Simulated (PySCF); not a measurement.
# 3-methyl-1-butanol: electronic excitations at several levels of theory

Aim: compute the electronic excitations of 3-methyl-1-butanol (`CC(C)CCO`) at several levels, and see how far they spread and what each costs.

The runs use PySCF 2.14.0, with density-fitted response routines of our own; the level of theory stands in each step. All values are computed, except where a source is named. Atoms are numbered from 0 throughout.

**Measured values to compare with.**

From Muller, Mokrushina, Arlt, J. Chem. Eng. Data 57 (2012) 1231, supporting information: dipole moment (phase not stated) 1.8 D.

How close the calculation comes is told below.

## 1. Starting geometry

18 atoms, charge 0, multiplicity 1; geometry from: MMFF94s. The atoms were then displaced at random by about 0.03 Å, so the start is not that level's minimum.

Bonds of the start (Å): C0–C1 1.55, C1–C2 1.56, C1–C3 1.64, C3–C4 1.46, C4–O5 1.43, C0–H6 1.12, C0–H7 1.11, C0–H8 0.99, C1–H9 1.06, C2–H10 1.05, C2–H11 1.13, C2–H12 1.11, C3–H13 1.15, C3–H14 1.09, C4–H15 1.02, C4–H16 1.14, O5–H17 0.96.

## 2. Geometry optimisation at PBE0-D3(BJ)/def2-SVP

The job: settings as JSON, then the geometry in Å.

```
{"job": {"xc": "PBE0", "basis": "def2-SVP", "d3": "d3bj", "grid": 1, "shake": 0.03, "kind": "geom"}, "charge": 0, "multiplicity": 1}
C     -1.341380    -1.475070     0.532540
C     -0.635900    -0.379090    -0.299770
C     -1.493430     0.916730    -0.437990
C      0.858070    -0.124980     0.337900
C      1.661630     0.756780    -0.501110
O      2.934370     0.876310     0.146540
H     -2.343510    -1.611980     0.055740
H     -1.538280    -1.029360     1.525800
H     -0.859400    -2.328060     0.638490
H     -0.480430    -0.780420    -1.271520
H     -2.457740     0.708090    -0.786290
H     -1.536750     1.410590     0.582970
H     -1.038710     1.667020    -1.118900
H      0.594250     0.295480     1.377870
H      1.249970    -1.128730     0.491210
H      1.804910     0.436620    -1.463550
H      1.275200     1.825380    -0.538800
H      3.290800    -0.018390     0.199930
```

Launch:

```console
> OMP_NUM_THREADS=1 python probes_run.py task.json out
```

This one command runs all jobs of the session in turn.

What it wrote:

```text
step   0  E = -272.42772004  max force = 0.118966
step   1  E = -272.46033676  max force = 0.035172
step   2  E = -272.46537731  max force = 0.017549
step   3  E = -272.46628618  max force = 0.002477
step   4  E = -272.46639333  max force = 0.000811
step   5  E = -272.46643161  max force = 0.000567
step   6  E = -272.46647221  max force = 0.001317
step   7  E = -272.46648640  max force = 0.000990
step   8  E = -272.46648668  max force = 0.000299
optimisation converged
```

Wall time 70 s (1 thread of Arm Neoverse V1, shared host); peak memory 0.57 GiB.

Along the way:

| step | energy from step 0 (eV) | largest force component (eV/Å) |
| --- | --- | --- |
| 0 | 0.0000 | 6.1175 |
| 1 | -0.8875 | 1.8086 |
| 2 | -1.0247 | 0.9024 |
| 3 | -1.0494 | 0.1274 |
| 4 | -1.0524 | 0.0417 |
| 5 | -1.0534 | 0.0292 |
| 6 | -1.0545 | 0.0677 |
| 7 | -1.0549 | 0.0509 |
| 8 | -1.0549 | 0.0154 |

Distances of close pairs at the start and the end, largest changes first:

```csv
bond,before (Å),after (Å),change (Å)
C0–H8,0.985,1.101,+0.116
C1–C3,1.644,1.529,-0.115
C4–H15,1.024,1.111,+0.087
C3–C4,1.458,1.520,+0.062
C2–H10,1.046,1.101,+0.055
C3–H13,1.152,1.105,-0.047
C1–H9,1.063,1.107,+0.044
C4–H16,1.137,1.101,-0.036
```

The end geometry stands in the next job.

| at the end point | value |
| --- | --- |
| point group (found at 0.08 Å tolerance) | C1 |
| rotational constants (GHz, main isotopes) | 6.863, 1.735, 1.486 |
| dipole moment (D) | 1.66 |

## 3. TDDFT and polarisability: CAM-B3LYP/def2-SVPD

The job: settings as JSON, then the geometry in Å.

```
{"job": {"kind": "uv", "xc": "CAM-B3LYP", "basis": "def2-SVPD", "ip": true}, "charge": 0, "multiplicity": 1}
C     -1.421504    -1.314268     0.684418
C     -0.602115    -0.425126    -0.244277
C     -1.407411     0.799326    -0.669203
C      0.728694    -0.049125     0.408430
C      1.696094     0.716447    -0.479574
O      2.913988     0.994458     0.157971
H     -2.357521    -1.640167     0.204592
H     -1.692878    -0.771718     1.605368
H     -0.861699    -2.215221     0.980131
H     -0.372466    -1.010970    -1.155081
H     -2.371445     0.503465    -1.111722
H     -1.624290     1.444743     0.198674
H     -0.878250     1.410732    -1.415302
H      0.544968     0.543651     1.322532
H      1.230597    -0.976950     0.742602
H      1.845344     0.158318    -1.428696
H      1.271175     1.693081    -0.758916
H      3.302382     0.156247     0.429158
```

Method: TDDFT CAM-B3LYP/def2-SVPD, vertical, gas phase, core orbitals frozen in the response.

What it wrote:

```text
coarse grid: 13960 points
cycle   1  E = -272.5149628375  dE =  5.253e-01  |g| = 6.070e-01  |ddm| = 6.017e+00
cycle   2  E = -272.4931244116  dE =  2.184e-02  |g| = 7.346e-01  |ddm| = 1.480e+00
cycle   3  E = -272.5913312636  dE = -9.821e-02  |g| = 6.088e-02  |ddm| = 7.164e-01
cycle   4  E = -272.5919582802  dE = -6.270e-04  |g| = 2.722e-02  |ddm| = 1.230e-01
cycle   5  E = -272.5921400740  dE = -1.818e-04  |g| = 4.754e-03  |ddm| = 4.836e-02
cycle   6  E = -272.5921455990  dE = -5.525e-06  |g| = 1.063e-03  |ddm| = 1.054e-02
final grid: 131712 points
cycle   7  E = -272.6518457635  dE = -4.338e-05  |g| = 3.743e-03  |ddm| = 1.111e-01
cycle   8  E = -272.6518464125  dE = -6.490e-07  |g| = 3.512e-03  |ddm| = 1.703e-02
cycle   9  E = -272.6518495663  dE = -3.154e-06  |g| = 2.849e-04  |ddm| = 5.528e-03
cycle  10  E = -272.6518495768  dE = -1.050e-08  |g| = 2.274e-04  |ddm| = 8.297e-04
cycle  11  E = -272.6518495867  dE = -9.864e-09  |g| = 2.715e-05  |ddm| = 2.884e-04
cycle  12  E = -272.6518495868  dE = -1.712e-10  |g| = 1.040e-05  |ddm| = 6.492e-05
converged SCF energy = -272.6518495868

Static polarisability (au): isotropic 68.203, principal 61.015 67.928 75.667

Singlet excitations
state   eV       nm        f      main configurations
  1   7.0063    177.0   0.00669   H->L 0.65, H->L+1 0.28
  2   8.2401    150.5   0.02896   H->L+1 0.34, H->L+2 0.29, H->L 0.17
  3   8.4372    146.9   0.01579   H-1->L 0.62, H->L+2 0.10
  4   8.5242    145.4   0.00408   H->L+2 0.35, H->L+1 0.12, H->L+4 0.11
  5   8.6226    143.8   0.03179   H->L+3 0.70
  6   8.9168    139.0   0.00080   H-2->L 0.53, H-2->L+1 0.12, H-1->L+1 0.11
  7   9.0611    136.8   0.01564   H-1->L+1 0.28, H-3->L 0.22, H-2->L 0.12
  8   9.2068    134.7   0.09699   H-3->L 0.50, H-1->L+1 0.13, H-3->L+1 0.10
  9   9.3905    132.0   0.03008   H-1->L+2 0.47, H->L+4 0.14, H-2->L+1 0.10
 10   9.4485    131.2   0.01977   H-2->L+1 0.18, H-3->L+1 0.15, H-1->L+2 0.09

Triplet excitations (Tamm-Dancoff, eV): 6.7051 8.0421 8.1620 8.3712
Vertical ionisation energy (delta-SCF) = 10.3315 eV
```

It took 2.7 min on 1 thread of Arm Neoverse V1, shared host; peak memory 1 GiB.

The orbitals next to the gap, with their largest atomic shares:

```
orbital      eV                       atoms
 HOMO−3  -10.81   C1 21 %, C2 21 %, C3 16 %
 HOMO−2  -10.59   C1 26 %, H9 16 %, C0 12 %
 HOMO−1  -10.36   O5 20 %, C4 18 %, C3 13 %
   HOMO   -9.33   O5 57 %, C4 15 %, C3 10 %
   LUMO    1.25  O5 16 %, C4 12 %, H17 12 %
 LUMO+1    1.57  O5 18 %, C2 13 %, H17 11 %
 LUMO+2    1.92   H15 11 %, C0 11 %, H7 8 %
```

With each of the 10 states as a Gaussian band of 0.4 eV half-width at 1/e, the curve within the window shown has maxima at 177 nm (ε 270), 134 nm (ε 6,200) L/(mol cm). Beyond the last state computed it falls off for lack of states. The curve at chosen wavelengths:

nm, ε (L/mol/cm) and a bar:
```
      127       1664 ########
      130       4136 ####################
      132       5636 ############################
      135       6138 ##############################
      138       4818 ########################
      140       3883 ###################
      143       3199 ################
      145       3056 ###############
      148       2764 #############
      151       2137 ##########
      153       1612 ########
      156        889 ####
      159        403 ##
      161        222 #
      164        109 
      167        113 
      169        148 #
      172        215 #
      175        263 #
      177        271 #
      180        246 #
      182        211 #
      185        148 #
      188         91 
      190         61 
      193         31
```

Ground-state properties from the same run:

```
           property  computed  measured
  dipole moment (D)      1.87      1.80
polarisability (Å³)     10.11         –
 HOMO–LUMO gap (eV)     10.58         –
      −ε(HOMO) (eV)      9.33         –
```

Measured: unstated (gas or solution; conformer average); Muller, Mokrushina, Arlt, J. Chem. Eng. Data 57 (2012) 1231, supporting information.

## 4. Excited states and response: wB97X-D/def2-SVPD

Same as in step 3 but for these lines:

```diff
@@ -1,2 +1,2 @@
-{"job": {"kind": "uv", "xc": "CAM-B3LYP", "basis": "def2-SVPD", "ip": true}, "charge": 0, "multiplicity": 1}
+{"job": {"kind": "uv", "xc": "wB97X-D", "basis": "def2-SVPD", "ip": true}, "charge": 0, "multiplicity": 1}
 C     -1.421504    -1.314268     0.684418
```

With the program's defaults for keys left out, this is: TDDFT wB97X-D/def2-SVPD, vertical, gas phase, core orbitals frozen in the response.

What it wrote:

```text
coarse grid: 13960 points
cycle   1  E = -272.5914194640  dE =  5.683e-01  |g| = 5.903e-01  |ddm| = 5.526e+00
cycle   2  E = -272.5880396729  dE =  3.380e-03  |g| = 6.514e-01  |ddm| = 1.352e+00
cycle   3  E = -272.6629519491  dE = -7.491e-02  |g| = 4.963e-02  |ddm| = 6.337e-01
cycle   4  E = -272.6634296854  dE = -4.777e-04  |g| = 2.034e-02  |ddm| = 1.120e-01
cycle   5  E = -272.6635331396  dE = -1.035e-04  |g| = 4.311e-03  |ddm| = 4.166e-02
cycle   6  E = -272.6635381491  dE = -5.010e-06  |g| = 8.445e-04  |ddm| = 1.079e-02
final grid: 131712 points
cycle   7  E = -272.7136808093  dE = -9.983e-05  |g| = 3.765e-03  |ddm| = 1.529e-01
cycle   8  E = -272.7136840594  dE = -3.250e-06  |g| = 2.846e-03  |ddm| = 2.094e-02
cycle   9  E = -272.7136859507  dE = -1.891e-06  |g| = 4.218e-04  |ddm| = 5.083e-03
cycle  10  E = -272.7136860184  dE = -6.768e-08  |g| = 2.477e-04  |ddm| = 2.268e-03
cycle  11  E = -272.7136860315  dE = -1.314e-08  |g| = 4.828e-05  |ddm| = 3.918e-04
cycle  12  E = -272.7136860323  dE = -8.147e-10  |g| = 2.000e-05  |ddm| = 1.557e-04
converged SCF energy = -272.7136860323

Static polarisability (au): isotropic 68.155, principal 60.938 67.937 75.590

Singlet excitations
state   eV       nm        f      main configurations
  1   7.2898    170.1   0.00693   H->L 0.59, H->L+1 0.34
  2   8.5092    145.7   0.03655   H->L+2 0.33, H->L+1 0.26, H->L 0.17
  3   8.7312    142.0   0.01678   H-1->L 0.55, H->L+2 0.10, H-1->L+1 0.08
  4   8.8045    140.8   0.00466   H->L+2 0.28, H->L+4 0.17, H-1->L 0.13
  5   8.9011    139.3   0.03620   H->L+3 0.65, H->L+5 0.09, H->L+6 0.08
  6   9.1473    135.5   0.00107   H-2->L 0.53, H-2->L+1 0.13, H-1->L+1 0.10
  7   9.3336    132.8   0.01877   H-1->L+1 0.26, H-3->L 0.24, H-2->L+1 0.10
  8   9.4670    131.0   0.10929   H-3->L 0.49, H-1->L+1 0.12, H-3->L+1 0.09
  9   9.6851    128.0   0.03212   H-1->L+2 0.53, H-2->L+1 0.09
 10   9.7501    127.2   0.03423   H-3->L+1 0.21, H-2->L+1 0.13, H-4->L 0.11

Triplet excitations (Tamm-Dancoff, eV): 7.0521 8.3800 8.5395 8.6893
Vertical ionisation energy (delta-SCF) = 10.2598 eV
```

Wall time 2.6 min (1 thread of Arm Neoverse V1, shared host); peak memory 0.91 GiB.

This run: HOMO -9.78 eV, LUMO 2.28 eV; lowest singlet 7.29 eV.

[end of part 1 of 2]
